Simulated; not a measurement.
# BSiH₃ (triplet): PBE, BLYP, r2SCAN, B97M-V, PBE0, B3LYP over a scan of the distance B1–H4 along a hydrogen transfer, cc-pVTZ

How well do these functionals follow the top wave-function level for BSiH₃ (triplet) over a scan of the distance B1–H4 along a hydrogen transfer?

The runs use an electronic-structure code, Gaussian basis; cc-pVTZ, all electrons in the functionals.

The runs, in order: PBE, BLYP, r2SCAN, B97M-V, PBE0, B3LYP, at 1.194 Å; 1.241 Å; 1.336 Å; 1.430 Å; 1.525 Å.

4 further runs of the same task are left out: 4 for a known fault of the program.

### Step 1. What is computed

The geometry derives from fragments relaxed apart (PBE0/def2-TZVP) and kept rigid, so it is no stationary point. A hydrogen atom is moved between rigid fragments.

5 atoms, charge 0, spin multiplicity 3.

Atoms are counted from 1 here; the program's logs count them from 0.

Bond lengths: B1–H2 1.193 Å, B1–H3 1.193 Å, B1–H4 1.193 Å. Angles: H2–B1–H3 120.0°, H2–B1–H4 120.0°, H3–B1–H4 120.0°.

No dispersion term is added; B97M-V holds VV10 nonlocal correlation. B3LYP takes the VWN-RPA correlation.

The geometry shown and the zero of energy belong to the point 1.194 Å. The yardstick, UCCSDT(Q), and other wave-function levels (R restricted, U unrestricted, valence and pair active spaces) come from earlier runs.

### Step 2. PBE, 1.194 Å

in.yaml reads:

```yaml
crystal:
  periodic: [false, false, false]
  atoms:
    - {symbol: B, position_ang: [-1.986471, 0.000000, 0.000000]}
    - {symbol: H, position_ang: [-2.583204, 1.033571, 0.000000]}
    - {symbol: H, position_ang: [-2.583204, -1.033571, 0.000000]}
    - {symbol: H, position_ang: [-0.793006, 0.000000, 0.000000]}
    - {symbol: Si, position_ang: [0.978529, 0.000000, 0.000000]}
basis:
  gaussian: {orbitals: cc-pVTZ}
magnetization: {spin_polarized: true, initial_magnetization: 2}
hamiltonian: {xc: {name: PBE}}
output: {orbitals: {seedname: orbitals}}
```

The run is started by

```console
dft run in.yaml --threads 2 --pin off --events-out ev --progress --plain --max-ram 16896MiB --backend cuda --devices 0, --max-vram 18GiB
```

Log (excerpt; [...] marks lines left out):

```text
Functional definition: PBE
  name "PBE"
  cite "Perdew, Burke & Ernzerhof, Phys. Rev. Lett. 77, 3865 (1996) doi:10.1103/PhysRevLett.77.3865"
  parent pbe
[...]
667 factors; their error is unknown
[...]
mean field -8593.28222535 eV, -315.7972970458 hartree, gradient 3.3e-5 eV, S^2 2.006001; 8 other end points of the search recorded, 0 dependent functions left out
reference -8593.28226248 eV, -315.7972984102 hartree; 12, 10 occupied and 94, 96 virtual orbitals, 667 factors
Total energy: -8593.28226248 eV, -315.7972984102 hartree
```

Run time: 4.7 s. Hardware: 1 × H100 (card shared with other runs) with 2 threads of AMD EPYC 7R13, shared host; peak host memory 0.8 GiB.

From the report: ⟨S²⟩ of the determinant 2.006 (pure triplet: 2.00).

### Step 3. PBE, 1.241 Å

in.yaml reads:

```yaml
crystal:
  periodic: [false, false, false]
  atoms:
    - {symbol: B, position_ang: [-1.987614, 0.000000, 0.000000]}
    - {symbol: H, position_ang: [-2.584347, 1.033571, 0.000000]}
    - {symbol: H, position_ang: [-2.584347, -1.033571, 0.000000]}
    - {symbol: H, position_ang: [-0.746614, 0.000000, 0.000000]}
    - {symbol: Si, position_ang: [0.977386, 0.000000, 0.000000]}
basis:
  gaussian: {orbitals: cc-pVTZ}
magnetization: {spin_polarized: true, initial_magnetization: 2}
hamiltonian: {xc: {name: PBE}}
output: {orbitals: {seedname: orbitals}}
```

Launched as before.

Log (excerpt; [...] marks lines left out):

```text
Functional definition: PBE
  name "PBE"
  cite "Perdew, Burke & Ernzerhof, Phys. Rev. Lett. 77, 3865 (1996) doi:10.1103/PhysRevLett.77.3865"
  parent pbe
[...]
667 factors; their error is unknown
[...]
mean field -8593.29059360 eV, -315.7976045731 hartree, gradient 3.6e-5 eV, S^2 2.006144; 8 other end points of the search recorded, 0 dependent functions left out
reference -8593.29063072 eV, -315.7976059373 hartree; 12, 10 occupied and 94, 96 virtual orbitals, 667 factors
Total energy: -8593.29063072 eV, -315.7976059373 hartree
```

Wall time 3.2 s (1 × H100 (card shared with other runs) with 2 threads of AMD EPYC 7R13, shared host); peak host memory 0.79 GiB.

From the report: ⟨S²⟩ of the determinant 2.006 (pure triplet: 2.00).

From 1.194 Å: -0.8 kJ/mol.

### Step 4. PBE, 1.336 Å

in.yaml reads:

```yaml
crystal:
  periodic: [false, false, false]
  atoms:
    - {symbol: B, position_ang: [-1.989898, 0.000000, 0.000000]}
    - {symbol: H, position_ang: [-2.586632, 1.033571, 0.000000]}
    - {symbol: H, position_ang: [-2.586632, -1.033571, 0.000000]}
    - {symbol: H, position_ang: [-0.653898, 0.000000, 0.000000]}
    - {symbol: Si, position_ang: [0.975102, 0.000000, 0.000000]}
basis:
  gaussian: {orbitals: cc-pVTZ}
magnetization: {spin_polarized: true, initial_magnetization: 2}
hamiltonian: {xc: {name: PBE}}
output: {orbitals: {seedname: orbitals}}
```

Same command.

Log (excerpt; [...] marks lines left out):

```text
Functional definition: PBE
  name "PBE"
  cite "Perdew, Burke & Ernzerhof, Phys. Rev. Lett. 77, 3865 (1996) doi:10.1103/PhysRevLett.77.3865"
  parent pbe
[...]
667 factors; their error is unknown
[...]
mean field -8593.17181829 eV, -315.7932396613 hartree, gradient 8.1e-5 eV, S^2 2.006410; 8 other end points of the search recorded, 0 dependent functions left out
reference -8593.17185531 eV, -315.7932410217 hartree; 12, 10 occupied and 94, 96 virtual orbitals, 667 factors
Total energy: -8593.17185531 eV, -315.7932410217 hartree
```

It took 7.5 s on 1 × H100 (card shared with other runs) with 2 threads of AMD EPYC 7R13, shared host; peak host memory 0.8 GiB.

From the report: ⟨S²⟩ of the determinant 2.006 (pure triplet: 2.00).

From 1.194 Å: +10.7 kJ/mol.

### Step 5. PBE, 1.430 Å

in.yaml reads:

```yaml
crystal:
  periodic: [false, false, false]
  atoms:
    - {symbol: B, position_ang: [-1.992158, 0.000000, 0.000000]}
    - {symbol: H, position_ang: [-2.588892, 1.033571, 0.000000]}
    - {symbol: H, position_ang: [-2.588892, -1.033571, 0.000000]}
    - {symbol: H, position_ang: [-0.562158, 0.000000, 0.000000]}
    - {symbol: Si, position_ang: [0.972842, 0.000000, 0.000000]}
basis:
  gaussian: {orbitals: cc-pVTZ}
magnetization: {spin_polarized: true, initial_magnetization: 2}
hamiltonian: {xc: {name: PBE}}
output: {orbitals: {seedname: orbitals}}
```

Launched as before.

Log (excerpt; [...] marks lines left out):

```text
Functional definition: PBE
  name "PBE"
  cite "Perdew, Burke & Ernzerhof, Phys. Rev. Lett. 77, 3865 (1996) doi:10.1103/PhysRevLett.77.3865"
  parent pbe
[...]
667 factors; their error is unknown
[...]
mean field -8592.90440836 eV, -315.7834125275 hartree, gradient 1.1e-5 eV, S^2 2.006656; 8 other end points of the search recorded, 0 dependent functions left out
reference -8592.90444517 eV, -315.7834138800 hartree; 12, 10 occupied and 94, 96 virtual orbitals, 667 factors
Total energy: -8592.90444517 eV, -315.7834138800 hartree
```

It took 5.5 s on 1 × H100 (card shared with other runs) with 2 threads of AMD EPYC 7R13, shared host; peak host memory 0.79 GiB.

From the report: ⟨S²⟩ of the determinant 2.007 (pure triplet: 2.00).

From 1.194 Å: +36.5 kJ/mol.

### Step 6. PBE, 1.525 Å

in.yaml reads:

```yaml
crystal:
  periodic: [false, false, false]
  atoms:
    - {symbol: B, position_ang: [-1.994443, 0.000000, 0.000000]}
    - {symbol: H, position_ang: [-2.591176, 1.033571, 0.000000]}
    - {symbol: H, position_ang: [-2.591176, -1.033571, 0.000000]}
    - {symbol: H, position_ang: [-0.469443, 0.000000, 0.000000]}
    - {symbol: Si, position_ang: [0.970557, 0.000000, 0.000000]}
basis:
  gaussian: {orbitals: cc-pVTZ}
magnetization: {spin_polarized: true, initial_magnetization: 2}
hamiltonian: {xc: {name: PBE}}
output: {orbitals: {seedname: orbitals}}
```

Same command.

Log (excerpt; [...] marks lines left out):

```text
Functional definition: PBE
  name "PBE"
  cite "Perdew, Burke & Ernzerhof, Phys. Rev. Lett. 77, 3865 (1996) doi:10.1103/PhysRevLett.77.3865"
  parent pbe
[...]
667 factors; their error is unknown
[...]
mean field -8592.48304547 eV, -315.7679277267 hartree, gradient 5.4e-5 eV, S^2 2.006899; 10 other end points of the search recorded, 0 dependent functions left out
reference -8592.48308198 eV, -315.7679290685 hartree; 12, 10 occupied and 94, 96 virtual orbitals, 667 factors
Total energy: -8592.48308198 eV, -315.7679290685 hartree
```

Run time: 3.1 s. Hardware: 1 × H100 (card shared with other runs) with 2 threads of AMD EPYC 7R13, shared host; peak host memory 0.79 GiB.

From the report: ⟨S²⟩ of the determinant 2.007 (pure triplet: 2.00).

From 1.194 Å: +77.1 kJ/mol.

### Step 7. BLYP, 1.194 Å

in.yaml reads:

```yaml
crystal:
  periodic: [false, false, false]
  atoms:
    - {symbol: B, position_ang: [-1.986471, 0.000000, 0.000000]}
    - {symbol: H, position_ang: [-2.583204, 1.033571, 0.000000]}
    - {symbol: H, position_ang: [-2.583204, -1.033571, 0.000000]}
    - {symbol: H, position_ang: [-0.793006, 0.000000, 0.000000]}
    - {symbol: Si, position_ang: [0.978529, 0.000000, 0.000000]}
basis:
  gaussian: {orbitals: cc-pVTZ}
magnetization: {spin_polarized: true, initial_magnetization: 2}
hamiltonian: {xc: {name: BLYP}}
```

The command is unchanged.

Log (excerpt; [...] marks lines left out):

```text
Functional definition: BLYP
  name "BLYP"
  cite "Becke, Phys. Rev. A 38, 3098 (1988) doi:10.1103/PhysRevA.38.3098"
  cite "Lee, Yang & Parr, Phys. Rev. B 37, 785 (1988) doi:10.1103/PhysRevB.37.785"
[...]
667 factors; their error is unknown
[...]
mean field -8598.38372011 eV, -315.9847735202 hartree, gradient 6.3e-5 eV, S^2 2.004003; 8 other end points of the search recorded, 0 dependent functions left out
reference -8598.38401648 eV, -315.9847844118 hartree; 12, 10 occupied and 94, 96 virtual orbitals, 667 factors
Total energy: -8598.38401648 eV, -315.9847844118 hartree
```

Run time: 5 s. Hardware: 1 × H100 (card shared with other runs) with 2 threads of AMD EPYC 7R13, shared host; peak host memory 0.79 GiB.

From the report: ⟨S²⟩ of the determinant 2.004 (pure triplet: 2.00).

### Step 8. BLYP, 1.241 Å

in.yaml reads:

```yaml
crystal:
  periodic: [false, false, false]
  atoms:
    - {symbol: B, position_ang: [-1.987614, 0.000000, 0.000000]}
    - {symbol: H, position_ang: [-2.584347, 1.033571, 0.000000]}
    - {symbol: H, position_ang: [-2.584347, -1.033571, 0.000000]}
    - {symbol: H, position_ang: [-0.746614, 0.000000, 0.000000]}
    - {symbol: Si, position_ang: [0.977386, 0.000000, 0.000000]}
basis:
  gaussian: {orbitals: cc-pVTZ}
magnetization: {spin_polarized: true, initial_magnetization: 2}
hamiltonian: {xc: {name: BLYP}}
```

The command is unchanged.

Log (excerpt; [...] marks lines left out):

```text
Functional definition: BLYP
  name "BLYP"
  cite "Becke, Phys. Rev. A 38, 3098 (1988) doi:10.1103/PhysRevA.38.3098"
  cite "Lee, Yang & Parr, Phys. Rev. B 37, 785 (1988) doi:10.1103/PhysRevB.37.785"
[...]
667 factors; their error is unknown
[...]
mean field -8598.37953815 eV, -315.9846198361 hartree, gradient 7.8e-5 eV, S^2 2.004099; 8 other end points of the search recorded, 0 dependent functions left out
reference -8598.37983419 eV, -315.9846307151 hartree; 12, 10 occupied and 94, 96 virtual orbitals, 667 factors
Total energy: -8598.37983419 eV, -315.9846307151 hartree
```

Wall time 9.5 s (1 × H100 (card shared with other runs) with 2 threads of AMD EPYC 7R13, shared host); peak host memory 0.8 GiB.

From the report: ⟨S²⟩ of the determinant 2.004 (pure triplet: 2.00).

From 1.194 Å: +0.4 kJ/mol.

### Step 9. BLYP, 1.336 Å

in.yaml reads:

```yaml
crystal:
  periodic: [false, false, false]
  atoms:
    - {symbol: B, position_ang: [-1.989898, 0.000000, 0.000000]}
    - {symbol: H, position_ang: [-2.586632, 1.033571, 0.000000]}
    - {symbol: H, position_ang: [-2.586632, -1.033571, 0.000000]}
    - {symbol: H, position_ang: [-0.653898, 0.000000, 0.000000]}
    - {symbol: Si, position_ang: [0.975102, 0.000000, 0.000000]}
basis:
  gaussian: {orbitals: cc-pVTZ}
magnetization: {spin_polarized: true, initial_magnetization: 2}
hamiltonian: {xc: {name: BLYP}}
```

Launched as before.

Log (excerpt; [...] marks lines left out):

```text
Functional definition: BLYP
  name "BLYP"
  cite "Becke, Phys. Rev. A 38, 3098 (1988) doi:10.1103/PhysRevA.38.3098"
  cite "Lee, Yang & Parr, Phys. Rev. B 37, 785 (1988) doi:10.1103/PhysRevB.37.785"
[...]
667 factors; their error is unknown
[...]
mean field -8598.24215145 eV, -315.9795709679 hartree, gradient 2.2e-5 eV, S^2 2.004285; 8 other end points of the search recorded, 0 dependent functions left out
reference -8598.24244640 eV, -315.9795818070 hartree; 12, 10 occupied and 94, 96 virtual orbitals, 667 factors
Total energy: -8598.24244640 eV, -315.9795818070 hartree
```

It took 7 s on 1 × H100 (card shared with other runs) with 2 threads of AMD EPYC 7R13, shared host; peak host memory 0.79 GiB.

From the report: ⟨S²⟩ of the determinant 2.004 (pure triplet: 2.00).

From 1.194 Å: +13.7 kJ/mol.

### Step 10. BLYP, 1.430 Å

in.yaml reads:

```yaml
crystal:
  periodic: [false, false, false]
  atoms:
    - {symbol: B, position_ang: [-1.992158, 0.000000, 0.000000]}
    - {symbol: H, position_ang: [-2.588892, 1.033571, 0.000000]}
    - {symbol: H, position_ang: [-2.588892, -1.033571, 0.000000]}
    - {symbol: H, position_ang: [-0.562158, 0.000000, 0.000000]}
    - {symbol: Si, position_ang: [0.972842, 0.000000, 0.000000]}
basis:
  gaussian: {orbitals: cc-pVTZ}
magnetization: {spin_polarized: true, initial_magnetization: 2}
hamiltonian: {xc: {name: BLYP}}
```

Launched as before.

Log (excerpt; [...] marks lines left out):

```text
Functional definition: BLYP
  name "BLYP"
  cite "Becke, Phys. Rev. A 38, 3098 (1988) doi:10.1103/PhysRevA.38.3098"
  cite "Lee, Yang & Parr, Phys. Rev. B 37, 785 (1988) doi:10.1103/PhysRevB.37.785"
[...]
667 factors; their error is unknown
[...]
mean field -8597.96599938 eV, -315.9694225665 hartree, gradient 4.5e-5 eV, S^2 2.004464; 10 other end points of the search recorded, 0 dependent functions left out
reference -8597.96629289 eV, -315.9694333530 hartree; 12, 10 occupied and 94, 96 virtual orbitals, 667 factors
Total energy: -8597.96629289 eV, -315.9694333530 hartree
```

Wall time 3 s (1 × H100 (card shared with other runs) with 2 threads of AMD EPYC 7R13, shared host); peak host memory 0.8 GiB.

From the report: ⟨S²⟩ of the determinant 2.004 (pure triplet: 2.00).

From 1.194 Å: +40.3 kJ/mol.

### Step 11. BLYP, 1.525 Å

in.yaml reads:

```yaml
crystal:
  periodic: [false, false, false]
  atoms:
    - {symbol: B, position_ang: [-1.994443, 0.000000, 0.000000]}
    - {symbol: H, position_ang: [-2.591176, 1.033571, 0.000000]}
    - {symbol: H, position_ang: [-2.591176, -1.033571, 0.000000]}
    - {symbol: H, position_ang: [-0.469443, 0.000000, 0.000000]}
    - {symbol: Si, position_ang: [0.970557, 0.000000, 0.000000]}
basis:
  gaussian: {orbitals: cc-pVTZ}
magnetization: {spin_polarized: true, initial_magnetization: 2}
hamiltonian: {xc: {name: BLYP}}
```

Same command.

Log (excerpt; [...] marks lines left out):

```text
Functional definition: BLYP
  name "BLYP"
  cite "Becke, Phys. Rev. A 38, 3098 (1988) doi:10.1103/PhysRevA.38.3098"
  cite "Lee, Yang & Parr, Phys. Rev. B 37, 785 (1988) doi:10.1103/PhysRevB.37.785"
[...]
667 factors; their error is unknown
[...]
mean field -8597.54626210 eV, -315.9539975058 hartree, gradient 5.6e-5 eV, S^2 2.004646; 10 other end points of the search recorded, 0 dependent functions left out
reference -8597.54655407 eV, -315.9540082358 hartree; 12, 10 occupied and 94, 96 virtual orbitals, 667 factors
Total energy: -8597.54655407 eV, -315.9540082358 hartree
```

Run time: 3.3 s. Hardware: 1 × H100 (card shared with other runs) with 2 threads of AMD EPYC 7R13, shared host; peak host memory 0.79 GiB.

From the report: ⟨S²⟩ of the determinant 2.005 (pure triplet: 2.00).

From 1.194 Å: +80.8 kJ/mol.

### Step 12. r2SCAN, 1.194 Å

in.yaml reads:

```yaml
crystal:
  periodic: [false, false, false]
  atoms:
    - {symbol: B, position_ang: [-1.986471, 0.000000, 0.000000]}
    - {symbol: H, position_ang: [-2.583204, 1.033571, 0.000000]}
    - {symbol: H, position_ang: [-2.583204, -1.033571, 0.000000]}
    - {symbol: H, position_ang: [-0.793006, 0.000000, 0.000000]}
    - {symbol: Si, position_ang: [0.978529, 0.000000, 0.000000]}
basis:
  gaussian: {orbitals: cc-pVTZ}
magnetization: {spin_polarized: true, initial_magnetization: 2}
hamiltonian: {xc: {name: r2SCAN}}
```

Launched as before.

Log (excerpt; [...] marks lines left out):

```text
Functional definition: r2SCAN
  name "r2SCAN"
  cite "Furness, Kaplan, Ning, Perdew & Sun, J. Phys. Chem. Lett. 11, 8208 (2020) doi:10.1021/acs.jpclett.0c02405"
  cite "Furness, Kaplan, Ning, Perdew & Sun, J. Phys. Chem. Lett. 11, 9248 (2020) doi:10.1021/acs.jpclett.0c03077"
  parent r2scan
[...]
667 factors; their error is unknown
[...]
mean field -8597.34330545 eV, -315.9465389866 hartree, gradient 4.9e-5 eV, S^2 2.015013; 7 other end points of the search recorded, 0 dependent functions left out
reference -8597.34331818 eV, -315.9465394544 hartree; 12, 10 occupied and 94, 96 virtual orbitals, 667 factors
Total energy: -8597.34331818 eV, -315.9465394544 hartree
```

It took 13 s on 1 × H100 (card shared with other runs) with 2 threads of AMD EPYC 7R13, shared host; peak host memory 0.82 GiB.

From the report: ⟨S²⟩ of the determinant 2.015 (pure triplet: 2.00).

### Step 13. r2SCAN, 1.241 Å

in.yaml reads:

```yaml
crystal:
  periodic: [false, false, false]
  atoms:
    - {symbol: B, position_ang: [-1.987614, 0.000000, 0.000000]}
    - {symbol: H, position_ang: [-2.584347, 1.033571, 0.000000]}
    - {symbol: H, position_ang: [-2.584347, -1.033571, 0.000000]}
    - {symbol: H, position_ang: [-0.746614, 0.000000, 0.000000]}
    - {symbol: Si, position_ang: [0.977386, 0.000000, 0.000000]}
basis:
  gaussian: {orbitals: cc-pVTZ}
magnetization: {spin_polarized: true, initial_magnetization: 2}
hamiltonian: {xc: {name: r2SCAN}}
output: {forces: true}
```

Same command.

Log:

```text
Functional definition: r2SCAN
  name "r2SCAN"
  cite "Furness, Kaplan, Ning, Perdew & Sun, J. Phys. Chem. Lett. 11, 8208 (2020) doi:10.1021/acs.jpclett.0c02405"
  cite "Furness, Kaplan, Ning, Perdew & Sun, J. Phys. Chem. Lett. 11, 9248 (2020) doi:10.1021/acs.jpclett.0c03077"
  parent r2scan
  parameter k0 = 0.174
  parameter k1 = 0.065
  parameter a1 = 4.9479
  exchange = r2scan_x(k0 = k0, k1 = k1, a1 = a1)
  correlation = r2scan_c
667 factors; their error is unknown
mean field evaluation 1: about -8590.4069 eV, gradient 2.6e1 eV
mean field evaluation 2: about -8509.9751 eV, gradient 7.6e1 eV
mean field evaluation 4: about -8597.0733 eV, gradient 5.3e0 eV
mean field evaluation 8: about -8597.3742 eV, gradient 1.8e-1 eV
mean field evaluation 16: about -8597.3421 eV, gradient 5.2e-3 eV
mean field evaluation 32: about -8595.5734 eV, gradient 1.2e-3 eV
mean field evaluation 64: about -8595.5087 eV, gradient 5.7e0 eV
mean field -8597.34210466 eV, -315.9464948586 hartree, gradient 6.7e-5 eV, S^2 2.015225; 7 other end points of the search recorded, 0 dependent functions left out
the calculation of the forces begins
reference -8597.34211739 eV, -315.9464953264 hartree; 12, 10 occupied and 94, 96 virtual orbitals, 667 factors
Total energy: -8597.34211739 eV, -315.9464953264 hartree
Atom 0 at    -1.987614     0.000000     0.000000 Å, force    -0.314807     0.000000     0.000000 eV/Å
Atom 1 at    -2.584347     1.033571     0.000000 Å, force     0.438538     0.046272    -0.000000 eV/Å
Atom 2 at    -2.584347    -1.033571     0.000000 Å, force     0.438538    -0.046272    -0.000000 eV/Å
Atom 3 at    -0.746614     0.000000     0.000000 Å, force    -0.544772    -0.000000     0.000000 eV/Å
Atom 4 at     0.977386     0.000000     0.000000 Å, force    -0.017498    -0.000000    -0.000000 eV/Å
Dipole moment:    -0.183888    -0.000000    -0.000000 e Å
```

It took 8.5 s on 1 × H100 (card shared with other runs) with 2 threads of AMD EPYC 7R13, shared host; peak host memory 0.82 GiB.

From the report: ⟨S²⟩ of the determinant 2.015 (pure triplet: 2.00).

From 1.194 Å: +0.1 kJ/mol.

### Step 14. r2SCAN, 1.336 Å

in.yaml reads:

```yaml
crystal:
  periodic: [false, false, false]
  atoms:
    - {symbol: B, position_ang: [-1.989898, 0.000000, 0.000000]}
    - {symbol: H, position_ang: [-2.586632, 1.033571, 0.000000]}
    - {symbol: H, position_ang: [-2.586632, -1.033571, 0.000000]}
    - {symbol: H, position_ang: [-0.653898, 0.000000, 0.000000]}
    - {symbol: Si, position_ang: [0.975102, 0.000000, 0.000000]}
basis:
  gaussian: {orbitals: cc-pVTZ}
magnetization: {spin_polarized: true, initial_magnetization: 2}
hamiltonian: {xc: {name: r2SCAN}}
output: {forces: true}
```

Launched as before.

Log:

```text
Functional definition: r2SCAN
  name "r2SCAN"
  cite "Furness, Kaplan, Ning, Perdew & Sun, J. Phys. Chem. Lett. 11, 8208 (2020) doi:10.1021/acs.jpclett.0c02405"
  cite "Furness, Kaplan, Ning, Perdew & Sun, J. Phys. Chem. Lett. 11, 9248 (2020) doi:10.1021/acs.jpclett.0c03077"
  parent r2scan
  parameter k0 = 0.174
  parameter k1 = 0.065
  parameter a1 = 4.9479
  exchange = r2scan_x(k0 = k0, k1 = k1, a1 = a1)
  correlation = r2scan_c
667 factors; their error is unknown
mean field evaluation 1: about -8591.0987 eV, gradient 2.5e1 eV
mean field evaluation 2: about -8516.8225 eV, gradient 7.1e1 eV
mean field evaluation 4: about -8596.9787 eV, gradient 5.0e0 eV
mean field evaluation 8: about -8597.2372 eV, gradient 5.0e-2 eV
mean field evaluation 16: about -8597.2060 eV, gradient 1.4e-3 eV
mean field evaluation 32: about -8594.8068 eV, gradient 9.8e0 eV
mean field -8597.20599780 eV, -315.9414930237 hartree, gradient 5.3e-6 eV, S^2 2.015497; 4 other end points of the search recorded, 0 dependent functions left out
the calculation of the forces begins
reference -8597.20601052 eV, -315.9414934913 hartree; 12, 10 occupied and 94, 96 virtual orbitals, 667 factors
Total energy: -8597.20601052 eV, -315.9414934913 hartree
Atom 0 at    -1.989898     0.000000     0.000000 Å, force     0.715934     0.000000     0.000000 eV/Å
Atom 1 at    -2.586632     1.033571     0.000000 Å, force     0.550860     0.096522    -0.000000 eV/Å
Atom 2 at    -2.586632    -1.033571     0.000000 Å, force     0.550860    -0.096522    -0.000000 eV/Å
Atom 3 at    -0.653898     0.000000     0.000000 Å, force    -2.247436    -0.000000    -0.000000 eV/Å
Atom 4 at     0.975102     0.000000     0.000000 Å, force     0.429781    -0.000000    -0.000000 eV/Å
Dipole moment:    -0.215681     0.000000    -0.000000 e Å
```

It took 6.5 s on 1 × H100 (card shared with other runs) with 2 threads of AMD EPYC 7R13, shared host; peak host memory 0.81 GiB.

From the report: ⟨S²⟩ of the determinant 2.015 (pure triplet: 2.00).

From 1.194 Å: +13.2 kJ/mol.

[end of part 1 of 3]
